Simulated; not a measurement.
# AlBH (quartet): correlated methods under varied settings at distance B1–Al2 = 2.370 Å, part 2 of 2

Gaussian basis; the settings change from run to run. Earlier steps stand in the parts before.

**9. BCCD on ROHF/def2-mTZVP**

in.yaml reads:

```yaml
crystal:
  periodic: [false, false, false]
  atoms:
    - {symbol: B, position_ang: [0.000000, 0.000000, 2.105667]}
    - {symbol: Al, position_ang: [0.000000, 0.000000, -0.264333]}
    - {symbol: H, position_ang: [0.000000, 0.000000, -1.841333]}
basis:
  gaussian: {orbitals: def2-mTZVP}
magnetization: {spin_polarized: false, initial_magnetization: 3}
correlation: {method: bccd, electrons: all}
scf: {lower_state_search: off}
output: {forces: true}
```

Launch:

```
$ dft run in.yaml --threads 1 --pin off --events-out ev --progress --plain --max-ram 2393MiB
```

Log:

```text
Functional definition: HF
  name "HF"
  cite "Fock, Z. Phys. 61, 126 (1930) doi:10.1007/BF01340294"
  parent pbe
  exchange = exact_x
  correlation = 0
these checks for a lower state are left out or cut short: starts, cluster_reference, orbital_swaps, neighbouring_geometries, increment
402 factors; integrals over basis functions are off by at most 6.5e-4 eV
mean field evaluation 1: about -7263.7691 eV, gradient 6.8e0 eV
mean field evaluation 2: about -7263.7740 eV, gradient 6.8e0 eV
mean field evaluation 4: about -7264.7209 eV, gradient 2.1e0 eV
mean field evaluation 8: about -7265.0232 eV, gradient 8.1e-1 eV
mean field evaluation 16: about -7265.0441 eV, gradient 7.0e-6 eV
mean field -7265.04413449 eV, -266.9854475187 hartree, gradient 7.0e-6 eV, S^2 3.750000; 0 other end points of the search recorded, 0 dependent functions left out
reference -7265.04413449 eV, -266.9854475187 hartree; 11, 8 occupied and 33, 36 virtual orbitals, 402 factors
second order -4.73354187 eV of doubles, -0.03352762 eV of singles
cycle   1  -5.21315509 eV  change   -4.5e-1 eV  update   9.5e-2
cycle   2  -5.50224032 eV  change   -2.9e-1 eV  update   5.5e-2
cycle   3  -5.57262881 eV  change   -7.0e-2 eV  update   3.8e-2
cycle   4  -5.56964117 eV  change    3.0e-3 eV  update   2.5e-2
cycle   5  -5.58694712 eV  change   -1.7e-2 eV  update   1.3e-2
cycle   6  -5.57358452 eV  change    1.3e-2 eV  update   5.2e-3
cycle   7  -5.57832628 eV  change   -4.7e-3 eV  update   1.5e-3
cycle   8  -5.57729538 eV  change    1.0e-3 eV  update   6.2e-4
cycle   9  -5.57816130 eV  change   -8.7e-4 eV  update   3.0e-4
cycle  10  -5.57779485 eV  change    3.7e-4 eV  update   1.4e-4
cycle  11  -5.57787586 eV  change   -8.1e-5 eV  update   6.6e-5
cycle  12  -5.57788733 eV  change   -1.1e-5 eV  update   3.2e-5
cycle  13  -5.57788218 eV  change    5.1e-6 eV  update   1.4e-5
cycle  14  -5.57788184 eV  change    3.4e-7 eV  update   6.0e-6
cycle  15  -5.57788385 eV  change   -2.0e-6 eV  update   3.1e-6
cycle  16  -5.57788399 eV  change   -1.4e-7 eV  update   1.3e-6
cycle  17  -5.57788355 eV  change    4.5e-7 eV  update   6.9e-7
cycle  18  -5.57788361 eV  change   -5.9e-8 eV  update   2.5e-7
the calculation of the forces begins
Total energy: -7270.62201810 eV, -267.1904309604 hartree
Atom 0 at     0.000000     0.000000     2.105667 Å, force    -0.000000     0.000000    -3.148635 eV/Å
Atom 1 at     0.000000     0.000000    -0.264333 Å, force     0.000000    -0.000000     3.316969 eV/Å
Atom 2 at     0.000000     0.000000    -1.841333 Å, force    -0.000000    -0.000000    -0.168334 eV/Å
Dipole moment:    -0.000000     0.000000    -0.462216 e Å
Checks for a lower state left out: starts, cluster_reference, orbital_swaps, neighbouring_geometries, increment
```

It took 15 s on 1 thread of Arm Neoverse N1, shared host.

From the report: correlation -5.5779 eV; largest double amplitude 0.12.

**10. CCSDT(Q)/6-31G**

in.yaml reads:

```yaml
crystal:
  periodic: [false, false, false]
  atoms:
    - {symbol: B, position_ang: [0.000000, 0.000000, 2.105667]}
    - {symbol: Al, position_ang: [0.000000, 0.000000, -0.264333]}
    - {symbol: H, position_ang: [0.000000, 0.000000, -1.841333]}
basis:
  gaussian: {orbitals: 6-31G, point_charges: [{charge: 0.50, position_ang: [4.227, 0.181, -0.901]}]}
magnetization: {spin_polarized: false, initial_magnetization: 3}
hamiltonian: {xc: {name: r2SCAN}}
correlation: {method: ccsdt_q, electrons: outside_noble_gas}
scf: {lower_state_search: full}
output: {forces: true}
```

Same command.

Log:

```text
Functional definition: r2SCAN
  name "r2SCAN"
  cite "Furness, Kaplan, Ning, Perdew & Sun, J. Phys. Chem. Lett. 11, 8208 (2020) doi:10.1021/acs.jpclett.0c02405"
  cite "Furness, Kaplan, Ning, Perdew & Sun, J. Phys. Chem. Lett. 11, 9248 (2020) doi:10.1021/acs.jpclett.0c03077"
  parent r2scan
  parameter k0 = 0.174
  parameter k1 = 0.065
  parameter a1 = 4.9479
  exchange = r2scan_x(k0 = k0, k1 = k1, a1 = a1)
  correlation = r2scan_c
497 factors; integrals over basis functions are off by at most 9.8e-8 eV
mean field evaluation 1: about -7281.0985 eV, gradient 5.9e0 eV
mean field evaluation 2: about -7281.0952 eV, gradient 5.9e0 eV
mean field evaluation 4: about -7280.8954 eV, gradient 6.7e0 eV
mean field evaluation 8: about -7281.3497 eV, gradient 1.8e-1 eV
mean field evaluation 16: about -7281.3505 eV, gradient 1.8e-4 eV
mean field evaluation 32: about -7262.9306 eV, gradient 4.2e1 eV
mean field evaluation 64: about -7267.3201 eV, gradient 4.5e1 eV
mean field evaluation 96: about -7281.3505 eV, gradient 1.3e-2 eV
mean field evaluation 128: about -7281.3505 eV, gradient 1.0e-5 eV
mean field -7281.35050549 eV, -267.5846956002 hartree, gradient 5.6e-6 eV, S^2 3.750000; 7 other end points of the search recorded, 0 dependent functions left out
mean field evaluation 160: about -7264.0280 eV, gradient 6.2e-1 eV
mean field evaluation 192: about -7264.1837 eV, gradient 7.5e-2 eV
6 core orbitals not correlated: weight in the atoms' cores, before any rotation towards them, 1.000 or more for the frozen orbitals, at most 0.000 for the correlated occupied ones
reference -7263.63777848 eV, -266.9337648888 hartree; 5, 2 occupied and 13, 16 virtual orbitals, 497 factors
second order -2.24272793 eV of doubles, -0.21466462 eV of singles
cycle   1  -2.70969859 eV  change   -2.5e-1 eV  update   8.1e-2
cycle   2  -2.94970111 eV  change   -2.4e-1 eV  update   4.1e-2
cycle   3  -3.07474680 eV  change   -1.3e-1 eV  update   2.2e-2
cycle   4  -3.07787774 eV  change   -3.1e-3 eV  update   8.5e-3
cycle   5  -3.08572069 eV  change   -7.8e-3 eV  update   5.1e-3
cycle   6  -3.08891689 eV  change   -3.2e-3 eV  update   2.3e-3
cycle   7  -3.08861131 eV  change    3.1e-4 eV  update   1.4e-3
cycle   8  -3.08899597 eV  change   -3.8e-4 eV  update   5.8e-4
cycle   9  -3.08917238 eV  change   -1.8e-4 eV  update   2.4e-4
cycle  10  -3.08903856 eV  change    1.3e-4 eV  update   1.2e-4
cycle  11  -3.08902238 eV  change    1.6e-5 eV  update   6.2e-5
cycle  12  -3.08900475 eV  change    1.8e-5 eV  update   3.1e-5
cycle  13  -3.08903201 eV  change   -2.7e-5 eV  update   1.8e-5
cycle  14  -3.08904768 eV  change   -1.6e-5 eV  update   7.8e-6
cycle  15  -3.08905061 eV  change   -2.9e-6 eV  update   3.8e-6
cycle  16  -3.08905021 eV  change    4.0e-7 eV  update   2.2e-6
cycle  17  -3.08904978 eV  change    4.4e-7 eV  update   8.9e-7
cycle  18  -3.08904950 eV  change    2.8e-7 eV  update   4.4e-7
perturbative correction -0.01913117 eV, -0.0007030574 hartree
the calculation of the forces begins
Total energy: -7266.74595915 eV, -267.0479884215 hartree
Atom 0 at     0.000000     0.000000     2.105667 Å, force     0.019786     0.000847    -2.551469 eV/Å
Atom 1 at     0.000000     0.000000    -0.264333 Å, force    -0.008906    -0.000381     3.122293 eV/Å
Atom 2 at     0.000000     0.000000    -1.841333 Å, force    -0.009186    -0.000393    -0.585600 eV/Å
Dipole moment:    -0.141343    -0.006052    -0.113879 e Å
```

Run time: 23 s. Hardware: 1 thread of Arm Neoverse N1, shared host.

From the report: correlation -3.1082 eV; T1 0.022; largest double amplitude 0.16. The orbitals are Kohn-Sham ones, so correlation energy and T1 don't compare with those on Hartree-Fock orbitals.

**11. All runs side by side**


```tsv
level	correlated	functions	energy (eV)	from FCI (meV)	time
HF/6-31G		24	-7264.0280	2779.8	0.52 s
HF/def2-mTZVP		44	-7265.1395		1.1 s
NEVPT2(5,7)/6-31G	outside noble gas	24	-7266.4008		1 s
BCCD(T) on ROHF/6-31G	outside noble gas	24	-7266.7372	70.6	3.4 s
BCCD(T) on ROHF/def2-SVP	all	37	-7266.1632		3 s
MRCISD+Q(relaxed)(3,6)/6-31G (mean of several states)	valence	24	-7265.4554		2.4 s
HF/aug-cc-pVDZ		59	-7265.2128		3.7 s
BCCD on ROHF/def2-mTZVP	all	44	-7270.6220		15 s
CCSDT(Q)/6-31G (beside a point charge, on r2SCAN orbitals)	outside noble gas	24	-7266.7460		23 s
```

**12. What came out**

This closing draws on all 2 parts.

| quantity | value |
| --- | --- |
| runs | 9 |
| quickest | HF/6-31G, 0.52 s |
| slowest | CCSDT(Q)/6-31G (beside a point charge, on r2SCAN orbitals), 23 s |

What this shows: Total energies in different bases, with other cores or another treatment of relativity can't be set against each other. CCSDT(Q)/6-31G (beside a point charge, on r2SCAN orbitals) took 43 times as long as HF/6-31G; the jobs differ in more than the method. Hartree-Fock, CASSCF and CASCI lack dynamic correlation by design.
